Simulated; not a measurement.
**MgNaH (singlet): BHLYP, wB97M-V, B2PLYP, RKS PBE0 over a scan of the angle Na1–Mg2–H3, cc-pVTZ**

How well do these functionals follow the top wave-function level for MgNaH (singlet) over a scan of the angle Na1–Mg2–H3?

Program: an electronic-structure code, Gaussian basis. Level of theory: cc-pVTZ, all electrons in the functionals, frozen cores in the correlation of double hybrids and RPA. These are calculated values, not measurements.

Plan: BHLYP, wB97M-V, B2PLYP, RKS PBE0, at 66.6°; 87.7°; 103.3°; 123.6°; 136.5°; 158.6°; 180.0° (not every functional at every point).

26 further runs of the same task are left out: 14 for a known fault of the program, 9 that didn't finish, 3 set aside as unsound or not needed. Runs told in other sessions of the task aren't counted.

## 1. What is computed

The geometry derives from a PBE0/def2-TZVP stationary point (not a proven minimum). One angle is set to the value named; bond lengths are kept.

3 atoms, charge 0, spin multiplicity 1.

Atoms are counted from 1 here; the program's logs count them from 0.

Bond lengths: Na1–Mg2 3.016 Å, Mg2–H3 1.747 Å. Angles: Na1–Mg2–H3 180.0°.

No dispersion term is added; wB97M-V holds VV10 nonlocal correlation.

The geometry shown and the zero of energy belong to the point 180.0°. The yardstick, FCI, and other wave-function levels (R restricted, U unrestricted, valence and pair active spaces) come from earlier runs.

## 2. BHLYP, 66.6°

Contents of in.yaml:

```yaml
crystal:
  periodic: [false, false, false]
  atoms:
    - {symbol: Na, position_ang: [1.290585, 0.000000, 0.887794]}
    - {symbol: Mg, position_ang: [-1.230293, 0.000000, -0.768113]}
    - {symbol: H, position_ang: [0.230196, 0.000000, -1.727476]}
basis:
  gaussian: {orbitals: cc-pVTZ}
magnetization: {spin_polarized: true, initial_magnetization: 0}
hamiltonian: {xc: {name: BHLYP}}
```

Run with:

```
$ dft run in.yaml --threads 1 --pin off --events-out ev --progress --plain --max-ram 2393MiB
```

What it wrote (excerpt; [...] marks lines left out):

```text
Functional definition: BHLYP
  name "BHLYP"
  cite "Becke, J. Chem. Phys. 98, 1372 (1993) doi:10.1063/1.464304"
  cite "Becke, Phys. Rev. A 38, 3098 (1988) doi:10.1103/PhysRevA.38.3098"
  cite "Lee, Yang & Parr, Phys. Rev. B 37, 785 (1988) doi:10.1103/PhysRevB.37.785"
[...]
657 factors; their error is unknown
[...]
mean field -9875.36380435 eV, -362.9129260478 hartree, gradient 2.0e-5 eV, S^2 0.550822; 7 other end points of the search recorded, 0 dependent functions left out
reference -9875.36394770 eV, -362.9129313161 hartree; 12, 12 occupied and 70, 70 virtual orbitals, 657 factors
Total energy: -9875.36394770 eV, -362.9129313161 hartree
```

Wall time 10 s (1 thread of Intel Xeon at 2.60GHz, shared host).

From the report: ⟨S²⟩ of the determinant 0.551 (pure singlet: 0.00). The determinant of BHLYP (⟨S²⟩ 0.55) is far from a pure spin state, so its energy mixes those of several spin states; that is harmless only where they are near-degenerate.

## 3. BHLYP, 87.7°

Contents of in.yaml:

```yaml
crystal:
  periodic: [false, false, false]
  atoms:
    - {symbol: Na, position_ang: [1.113550, 0.000000, 1.120244]}
    - {symbol: Mg, position_ang: [-1.061529, 0.000000, -0.969228]}
    - {symbol: H, position_ang: [0.198619, 0.000000, -2.179779]}
basis:
  gaussian: {orbitals: cc-pVTZ}
magnetization: {spin_polarized: true, initial_magnetization: 0}
hamiltonian: {xc: {name: BHLYP}}
```

Launched as before.

What it wrote (excerpt; [...] marks lines left out):

```text
Functional definition: BHLYP
  name "BHLYP"
  cite "Becke, J. Chem. Phys. 98, 1372 (1993) doi:10.1063/1.464304"
  cite "Becke, Phys. Rev. A 38, 3098 (1988) doi:10.1103/PhysRevA.38.3098"
  cite "Lee, Yang & Parr, Phys. Rev. B 37, 785 (1988) doi:10.1103/PhysRevB.37.785"
[...]
657 factors; their error is unknown
[...]
mean field -9875.47044370 eV, -362.9168449718 hartree, gradient 3.7e-6 eV, S^2 0.197145; 4 other end points of the search recorded, 0 dependent functions left out
reference -9875.47059235 eV, -362.9168504345 hartree; 12, 12 occupied and 70, 70 virtual orbitals, 657 factors
Total energy: -9875.47059235 eV, -362.9168504345 hartree
```

It took 7.5 s on 1 thread of Intel Xeon at 2.60GHz, shared host.

From the report: ⟨S²⟩ of the determinant 0.197 (pure singlet: 0.00).

## 4. BHLYP, 103.3°

Contents of in.yaml:

```yaml
crystal:
  periodic: [false, false, false]
  atoms:
    - {symbol: Na, position_ang: [0.958069, 0.000000, 1.268143]}
    - {symbol: Mg, position_ang: [-0.913311, 0.000000, -1.097189]}
    - {symbol: H, position_ang: [0.170887, 0.000000, -2.467561]}
basis:
  gaussian: {orbitals: cc-pVTZ}
magnetization: {spin_polarized: true, initial_magnetization: 0}
hamiltonian: {xc: {name: BHLYP}}
```

The command is unchanged.

What it wrote (excerpt; [...] marks lines left out):

```text
Functional definition: BHLYP
  name "BHLYP"
  cite "Becke, J. Chem. Phys. 98, 1372 (1993) doi:10.1063/1.464304"
  cite "Becke, Phys. Rev. A 38, 3098 (1988) doi:10.1103/PhysRevA.38.3098"
  cite "Lee, Yang & Parr, Phys. Rev. B 37, 785 (1988) doi:10.1103/PhysRevB.37.785"
[...]
657 factors; their error is unknown
[...]
mean field -9875.67172641 eV, -362.9242419748 hartree, gradient 1.2e-6 eV, S^2 0.000000; 2 other end points of the search recorded, 0 dependent functions left out
reference -9875.67187795 eV, -362.9242475439 hartree; 12, 12 occupied and 70, 70 virtual orbitals, 657 factors
Total energy: -9875.67187795 eV, -362.9242475439 hartree
```

Run time: 5.5 s. Hardware: 1 thread of Intel Xeon at 2.60GHz, shared host.

From the report: ⟨S²⟩ of the determinant 0.000 (pure singlet: 0.00).

## 5. BHLYP, 123.6°

Contents of in.yaml:

```yaml
crystal:
  periodic: [false, false, false]
  atoms:
    - {symbol: Na, position_ang: [0.729674, 0.000000, 1.425107]}
    - {symbol: Mg, position_ang: [-0.695586, 0.000000, -1.232992]}
    - {symbol: H, position_ang: [0.130149, 0.000000, -2.772982]}
basis:
  gaussian: {orbitals: cc-pVTZ}
magnetization: {spin_polarized: true, initial_magnetization: 0}
hamiltonian: {xc: {name: BHLYP}}
```

The command is unchanged.

What it wrote (excerpt; [...] marks lines left out):

```text
Functional definition: BHLYP
  name "BHLYP"
  cite "Becke, J. Chem. Phys. 98, 1372 (1993) doi:10.1063/1.464304"
  cite "Becke, Phys. Rev. A 38, 3098 (1988) doi:10.1103/PhysRevA.38.3098"
  cite "Lee, Yang & Parr, Phys. Rev. B 37, 785 (1988) doi:10.1103/PhysRevB.37.785"
[...]
657 factors; their error is unknown
[...]
mean field -9875.92404628 eV, -362.9335145591 hartree, gradient 1.9e-5 eV, S^2 0.000000; 2 other end points of the search recorded, 0 dependent functions left out
reference -9875.92419995 eV, -362.9335202062 hartree; 12, 12 occupied and 70, 70 virtual orbitals, 657 factors
Total energy: -9875.92419995 eV, -362.9335202062 hartree
```

Run time: 6 s. Hardware: 1 thread of Intel Xeon at 2.60GHz, shared host.

From the report: ⟨S²⟩ of the determinant 0.000 (pure singlet: 0.00).

## 6. BHLYP, 136.5°

Contents of in.yaml:

```yaml
crystal:
  periodic: [false, false, false]
  atoms:
    - {symbol: Na, position_ang: [0.572184, 0.000000, 1.501926]}
    - {symbol: Mg, position_ang: [-0.545454, 0.000000, -1.299456]}
    - {symbol: H, position_ang: [0.102058, 0.000000, -2.922458]}
basis:
  gaussian: {orbitals: cc-pVTZ}
magnetization: {spin_polarized: true, initial_magnetization: 0}
hamiltonian: {xc: {name: BHLYP}}
```

The command is unchanged.

What it wrote (excerpt; [...] marks lines left out):

```text
Functional definition: BHLYP
  name "BHLYP"
  cite "Becke, J. Chem. Phys. 98, 1372 (1993) doi:10.1063/1.464304"
  cite "Becke, Phys. Rev. A 38, 3098 (1988) doi:10.1103/PhysRevA.38.3098"
  cite "Lee, Yang & Parr, Phys. Rev. B 37, 785 (1988) doi:10.1103/PhysRevB.37.785"
[...]
657 factors; their error is unknown
[...]
mean field -9876.05074951 eV, -362.9381708168 hartree, gradient 2.1e-5 eV, S^2 0.000000; 2 other end points of the search recorded, 0 dependent functions left out
reference -9876.05090414 eV, -362.9381764993 hartree; 12, 12 occupied and 70, 70 virtual orbitals, 657 factors
Total energy: -9876.05090414 eV, -362.9381764993 hartree
```

It took 3.5 s on 1 thread of Intel Xeon at 2.60GHz, shared host.

From the report: ⟨S²⟩ of the determinant 0.000 (pure singlet: 0.00).

## 7. BHLYP, 158.6°

Contents of in.yaml:

```yaml
crystal:
  periodic: [false, false, false]
  atoms:
    - {symbol: Na, position_ang: [0.265181, 0.000000, 2.548112]}
    - {symbol: Mg, position_ang: [-0.294808, 0.000000, -0.415547]}
    - {symbol: H, position_ang: [0.029626, 0.000000, -2.132565]}
basis:
  gaussian: {orbitals: cc-pVTZ}
magnetization: {spin_polarized: true, initial_magnetization: 0}
hamiltonian: {xc: {name: BHLYP}}
```

Same command.

What it wrote (excerpt; [...] marks lines left out):

```text
Functional definition: BHLYP
  name "BHLYP"
  cite "Becke, J. Chem. Phys. 98, 1372 (1993) doi:10.1063/1.464304"
  cite "Becke, Phys. Rev. A 38, 3098 (1988) doi:10.1103/PhysRevA.38.3098"
  cite "Lee, Yang & Parr, Phys. Rev. B 37, 785 (1988) doi:10.1103/PhysRevB.37.785"
[...]
657 factors; their error is unknown
[...]
mean field -9876.19354105 eV, -362.9434183092 hartree, gradient 3.5e-5 eV, S^2 0.000000; 3 other end points of the search recorded, 0 dependent functions left out
reference -9876.19369653 eV, -362.9434240231 hartree; 12, 12 occupied and 70, 70 virtual orbitals, 657 factors
Total energy: -9876.19369653 eV, -362.9434240231 hartree
```

Run time: 3.2 s. Hardware: 1 thread of Intel Xeon at 2.60GHz, shared host.

From the report: ⟨S²⟩ of the determinant 0.000 (pure singlet: 0.00).

## 8. BHLYP, 180.0°

Contents of in.yaml:

```yaml
crystal:
  periodic: [false, false, false]
  atoms:
    - {symbol: Na, position_ang: [0.000000, 0.000000, 2.593200]}
    - {symbol: Mg, position_ang: [0.000000, 0.000000, -0.422900]}
    - {symbol: H, position_ang: [0.000000, 0.000000, -2.170300]}
basis:
  gaussian: {orbitals: cc-pVTZ}
hamiltonian: {xc: {name: BHLYP}}
```

The command is unchanged.

What it wrote (excerpt; [...] marks lines left out):

```text
Functional definition: BHLYP
  name "BHLYP"
  cite "Becke, J. Chem. Phys. 98, 1372 (1993) doi:10.1063/1.464304"
  cite "Becke, Phys. Rev. A 38, 3098 (1988) doi:10.1103/PhysRevA.38.3098"
  cite "Lee, Yang & Parr, Phys. Rev. B 37, 785 (1988) doi:10.1103/PhysRevB.37.785"
[...]
657 factors; their error is unknown
[...]
mean field -9876.23928797 eV, -362.9450994775 hartree, gradient 1.5e-5 eV, S^2 0.000000; 0 other end points of the search recorded, 0 dependent functions left out
reference -9876.23944368 eV, -362.9451051998 hartree; 12, 12 occupied and 70, 70 virtual orbitals, 657 factors
Total energy: -9876.23944368 eV, -362.9451051998 hartree
```

Run time: 1.4 s. Hardware: 1 thread of Intel Xeon at 2.60GHz, shared host.

## 9. wB97M-V, 66.6°

Contents of in.yaml:

```yaml
crystal:
  periodic: [false, false, false]
  atoms:
    - {symbol: Na, position_ang: [1.290585, 0.000000, 0.887794]}
    - {symbol: Mg, position_ang: [-1.230293, 0.000000, -0.768113]}
    - {symbol: H, position_ang: [0.230196, 0.000000, -1.727476]}
basis:
  gaussian: {orbitals: cc-pVTZ}
magnetization: {spin_polarized: true, initial_magnetization: 0}
hamiltonian: {xc: {name: wB97M-V}}
output: {orbitals: {seedname: orbitals}}
```

The command is unchanged.

What it wrote (excerpt; [...] marks lines left out):

```text
Functional definition: wB97M-V
  name "wB97M-V"
  cite "Mardirossian & Head-Gordon, J. Chem. Phys. 144, 214110 (2016) doi:10.1063/1.4952647"
  cite "Becke, J. Chem. Phys. 107, 8554 (1997) doi:10.1063/1.475007"
  cite "Vydrov & Van Voorhis, J. Chem. Phys. 133, 244103 (2010) doi:10.1063/1.3521275"
  # Of w^i u^j: cxij and so on, Table III.
[...]
  gx(w, u) = 1 - cx + cx01*u + cx10*w
[...]
      + integral(e_c_pw_mod_opposite_spin*gos(b97_w_opposite, b97_u_opposite)) + vv10(b, c)
598 factors; their error is unknown
183 factors; integrals over basis functions are off by at most 1.5e-4 eV
[...]
mean field -9874.57612072 eV, -362.8839792083 hartree, gradient 7.3e-6 eV, S^2 0.000000; 3 other end points of the search recorded, 0 dependent functions left out
reference -9874.57617382 eV, -362.8839811596 hartree; 12, 12 occupied and 70, 70 virtual orbitals, 598 factors
Total energy: -9874.57617382 eV, -362.8839811596 hartree
```

Wall time 25 s (1 thread of Intel Xeon at 2.60GHz, shared host); peak memory 0.38 GiB.

From the report: ⟨S²⟩ of the determinant 0.000 (pure singlet: 0.00).

## 10. wB97M-V, 87.7°

Contents of in.yaml:

```yaml
crystal:
  periodic: [false, false, false]
  atoms:
    - {symbol: Na, position_ang: [1.113550, 0.000000, 1.120244]}
    - {symbol: Mg, position_ang: [-1.061529, 0.000000, -0.969228]}
    - {symbol: H, position_ang: [0.198619, 0.000000, -2.179779]}
basis:
  gaussian: {orbitals: cc-pVTZ}
magnetization: {spin_polarized: true, initial_magnetization: 0}
hamiltonian: {xc: {name: wB97M-V}}
output: {orbitals: {seedname: orbitals}}
```

Launched as before.

What it wrote (excerpt; [...] marks lines left out):

```text
Functional definition: wB97M-V
  name "wB97M-V"
  cite "Mardirossian & Head-Gordon, J. Chem. Phys. 144, 214110 (2016) doi:10.1063/1.4952647"
  cite "Becke, J. Chem. Phys. 107, 8554 (1997) doi:10.1063/1.475007"
  cite "Vydrov & Van Voorhis, J. Chem. Phys. 133, 244103 (2010) doi:10.1063/1.3521275"
  # Of w^i u^j: cxij and so on, Table III.
[...]
  gx(w, u) = 1 - cx + cx01*u + cx10*w
[...]
      + integral(e_c_pw_mod_opposite_spin*gos(b97_w_opposite, b97_u_opposite)) + vv10(b, c)
598 factors; their error is unknown
183 factors; integrals over basis functions are off by at most 1.6e-4 eV
[...]
mean field -9874.73371605 eV, -362.8897707299 hartree, gradient 1.1e-5 eV, S^2 0.000000; 1 other end points of the search recorded, 0 dependent functions left out
reference -9874.73377176 eV, -362.8897727773 hartree; 12, 12 occupied and 70, 70 virtual orbitals, 598 factors
Total energy: -9874.73377176 eV, -362.8897727773 hartree
```

It took 20 s on 1 thread of Intel Xeon at 2.60GHz, shared host; peak memory 0.37 GiB.

From the report: ⟨S²⟩ of the determinant 0.000 (pure singlet: 0.00).

## 11. wB97M-V, 103.3°

Contents of in.yaml:

```yaml
crystal:
  periodic: [false, false, false]
  atoms:
    - {symbol: Na, position_ang: [0.958069, 0.000000, 1.268143]}
    - {symbol: Mg, position_ang: [-0.913311, 0.000000, -1.097189]}
    - {symbol: H, position_ang: [0.170887, 0.000000, -2.467561]}
basis:
  gaussian: {orbitals: cc-pVTZ}
magnetization: {spin_polarized: true, initial_magnetization: 0}
hamiltonian: {xc: {name: wB97M-V}}
output: {forces: true, orbitals: {seedname: orbitals}}
```

Launched as before.

What it wrote (excerpt; [...] marks lines left out):

```text
Functional definition: wB97M-V
  name "wB97M-V"
  cite "Mardirossian & Head-Gordon, J. Chem. Phys. 144, 214110 (2016) doi:10.1063/1.4952647"
  cite "Becke, J. Chem. Phys. 107, 8554 (1997) doi:10.1063/1.475007"
  cite "Vydrov & Van Voorhis, J. Chem. Phys. 133, 244103 (2010) doi:10.1063/1.3521275"
  # Of w^i u^j: cxij and so on, Table III.
[...]
  gx(w, u) = 1 - cx + cx01*u + cx10*w
[...]
reference -9874.93479422 eV, -362.8971602162 hartree; 12, 12 occupied and 70, 70 virtual orbitals, 598 factors
Total energy: -9874.93479422 eV, -362.8971602162 hartree
Atom 0 at     0.958069     0.000000     1.268143 Å, force    -0.286310    -0.000000     0.040045 eV/Å
Atom 1 at    -0.913311     0.000000    -1.097189 Å, force     0.513154    -0.000000     0.366981 eV/Å
Atom 2 at     0.170887     0.000000    -2.467561 Å, force    -0.226844    -0.000000    -0.407025 eV/Å
Dipole moment:     0.393771     0.000000     0.821828 e Å
```

Run time: 13 s. Hardware: 1 thread of Intel Xeon at 2.60GHz, shared host; peak memory 0.33 GiB.

From the report: ⟨S²⟩ of the determinant 0.000 (pure singlet: 0.00).

## 12. wB97M-V, 123.6°

Contents of in.yaml:

```yaml
crystal:
  periodic: [false, false, false]
  atoms:
    - {symbol: Na, position_ang: [0.729674, 0.000000, 1.425107]}
    - {symbol: Mg, position_ang: [-0.695586, 0.000000, -1.232992]}
    - {symbol: H, position_ang: [0.130149, 0.000000, -2.772982]}
basis:
  gaussian: {orbitals: cc-pVTZ}
magnetization: {spin_polarized: true, initial_magnetization: 0}
hamiltonian: {xc: {name: wB97M-V}}
output: {orbitals: {seedname: orbitals}}
```

Launched as before.

What it wrote (excerpt; [...] marks lines left out):

```text
Functional definition: wB97M-V
  name "wB97M-V"
  cite "Mardirossian & Head-Gordon, J. Chem. Phys. 144, 214110 (2016) doi:10.1063/1.4952647"
  cite "Becke, J. Chem. Phys. 107, 8554 (1997) doi:10.1063/1.475007"
  cite "Vydrov & Van Voorhis, J. Chem. Phys. 133, 244103 (2010) doi:10.1063/1.3521275"
  # Of w^i u^j: cxij and so on, Table III.
[...]
  gx(w, u) = 1 - cx + cx01*u + cx10*w
[...]
      + integral(e_c_pw_mod_opposite_spin*gos(b97_w_opposite, b97_u_opposite)) + vv10(b, c)
598 factors; their error is unknown
183 factors; integrals over basis functions are off by at most 1.3e-4 eV
[...]
mean field -9875.18046541 eV, -362.9061884660 hartree, gradient 2.5e-5 eV, S^2 0.000000; 1 other end points of the search recorded, 0 dependent functions left out
reference -9875.18052372 eV, -362.9061906090 hartree; 12, 12 occupied and 70, 70 virtual orbitals, 598 factors
Total energy: -9875.18052372 eV, -362.9061906090 hartree
```

Run time: 11 s. Hardware: 1 thread of Intel Xeon at 2.60GHz, shared host; peak memory 0.33 GiB.

From the report: ⟨S²⟩ of the determinant 0.000 (pure singlet: 0.00).

## 13. wB97M-V, 136.5°

Contents of in.yaml:

```yaml
crystal:
  periodic: [false, false, false]
  atoms:
    - {symbol: Na, position_ang: [0.572184, 0.000000, 1.501926]}
    - {symbol: Mg, position_ang: [-0.545454, 0.000000, -1.299456]}
    - {symbol: H, position_ang: [0.102058, 0.000000, -2.922458]}
basis:
  gaussian: {orbitals: cc-pVTZ}
magnetization: {spin_polarized: true, initial_magnetization: 0}
hamiltonian: {xc: {name: wB97M-V}}
output: {forces: true, orbitals: {seedname: orbitals}}
```

Same command.

What it wrote (excerpt; [...] marks lines left out):

```text
Functional definition: wB97M-V
  name "wB97M-V"
  cite "Mardirossian & Head-Gordon, J. Chem. Phys. 144, 214110 (2016) doi:10.1063/1.4952647"
  cite "Becke, J. Chem. Phys. 107, 8554 (1997) doi:10.1063/1.475007"
  cite "Vydrov & Van Voorhis, J. Chem. Phys. 133, 244103 (2010) doi:10.1063/1.3521275"
  # Of w^i u^j: cxij and so on, Table III.
[...]
  gx(w, u) = 1 - cx + cx01*u + cx10*w
[...]
reference -9875.30339331 eV, -362.9107059833 hartree; 12, 12 occupied and 70, 70 virtual orbitals, 598 factors
Total energy: -9875.30339331 eV, -362.9107059833 hartree
Atom 0 at     0.572184     0.000000     1.501926 Å, force    -0.204127     0.000000    -0.083959 eV/Å
Atom 1 at    -0.545454     0.000000    -1.299456 Å, force     0.455130    -0.000000     0.193021 eV/Å
Atom 2 at     0.102058     0.000000    -2.922458 Å, force    -0.251003     0.000000    -0.109062 eV/Å
Dipole moment:     0.166741    -0.000000     1.147007 e Å
```

Run time: 12 s. Hardware: 1 thread of Intel Xeon at 2.60GHz, shared host; peak memory 0.33 GiB.

From the report: ⟨S²⟩ of the determinant 0.000 (pure singlet: 0.00).

## 14. wB97M-V, 158.6°

Contents of in.yaml:

```yaml
crystal:
  periodic: [false, false, false]
  atoms:
    - {symbol: Na, position_ang: [0.265181, 0.000000, 2.548112]}
    - {symbol: Mg, position_ang: [-0.294808, 0.000000, -0.415547]}
    - {symbol: H, position_ang: [0.029626, 0.000000, -2.132565]}
basis:
  gaussian: {orbitals: cc-pVTZ}
magnetization: {spin_polarized: true, initial_magnetization: 0}
hamiltonian: {xc: {name: wB97M-V}}
output: {orbitals: {seedname: orbitals}}
```

The command is unchanged.

What it wrote (excerpt; [...] marks lines left out):

```text
Functional definition: wB97M-V
  name "wB97M-V"
  cite "Mardirossian & Head-Gordon, J. Chem. Phys. 144, 214110 (2016) doi:10.1063/1.4952647"
  cite "Becke, J. Chem. Phys. 107, 8554 (1997) doi:10.1063/1.475007"
  cite "Vydrov & Van Voorhis, J. Chem. Phys. 133, 244103 (2010) doi:10.1063/1.3521275"
  # Of w^i u^j: cxij and so on, Table III.
[...]
  gx(w, u) = 1 - cx + cx01*u + cx10*w
[...]
      + integral(e_c_pw_mod_opposite_spin*gos(b97_w_opposite, b97_u_opposite)) + vv10(b, c)
598 factors; their error is unknown
183 factors; integrals over basis functions are off by at most 1.5e-4 eV
[...]
mean field -9875.44123526 eV, -362.9157715812 hartree, gradient 1.2e-5 eV, S^2 0.000000; 0 other end points of the search recorded, 0 dependent functions left out
reference -9875.44129443 eV, -362.9157737557 hartree; 12, 12 occupied and 70, 70 virtual orbitals, 598 factors
Total energy: -9875.44129443 eV, -362.9157737557 hartree
```

It took 10 s on 1 thread of Intel Xeon at 2.60GHz, shared host; peak memory 0.33 GiB.

From the report: ⟨S²⟩ of the determinant 0.000 (pure singlet: 0.00).

## 15. wB97M-V, 180.0°

Contents of in.yaml:

```yaml
crystal:
  periodic: [false, false, false]
  atoms:
    - {symbol: Na, position_ang: [0.000000, 0.000000, 2.593200]}
    - {symbol: Mg, position_ang: [0.000000, 0.000000, -0.422900]}
    - {symbol: H, position_ang: [0.000000, 0.000000, -2.170300]}
basis:
  gaussian: {orbitals: cc-pVTZ}
hamiltonian: {xc: {name: wB97M-V}}
output: {orbitals: {seedname: orbitals}}
```

Same command.

What it wrote (excerpt; [...] marks lines left out):

```text
Functional definition: wB97M-V
  name "wB97M-V"
  cite "Mardirossian & Head-Gordon, J. Chem. Phys. 144, 214110 (2016) doi:10.1063/1.4952647"
  cite "Becke, J. Chem. Phys. 107, 8554 (1997) doi:10.1063/1.475007"
  cite "Vydrov & Van Voorhis, J. Chem. Phys. 133, 244103 (2010) doi:10.1063/1.3521275"
  # Of w^i u^j: cxij and so on, Table III.
[...]
  gx(w, u) = 1 - cx + cx01*u + cx10*w
[...]
      + integral(e_c_pw_mod_opposite_spin*gos(b97_w_opposite, b97_u_opposite)) + vv10(b, c)
598 factors; their error is unknown
183 factors; integrals over basis functions are off by at most 1.6e-4 eV
[...]
mean field -9875.48534127 eV, -362.9173924475 hartree, gradient 2.0e-5 eV, S^2 0.000000; 0 other end points of the search recorded, 0 dependent functions left out
reference -9875.48540402 eV, -362.9173947534 hartree; 12, 12 occupied and 70, 70 virtual orbitals, 598 factors
Total energy: -9875.48540402 eV, -362.9173947534 hartree
```

It took 6 s on 1 thread of Intel Xeon at 2.60GHz, shared host.

(Part 1 of 2 ends here.)
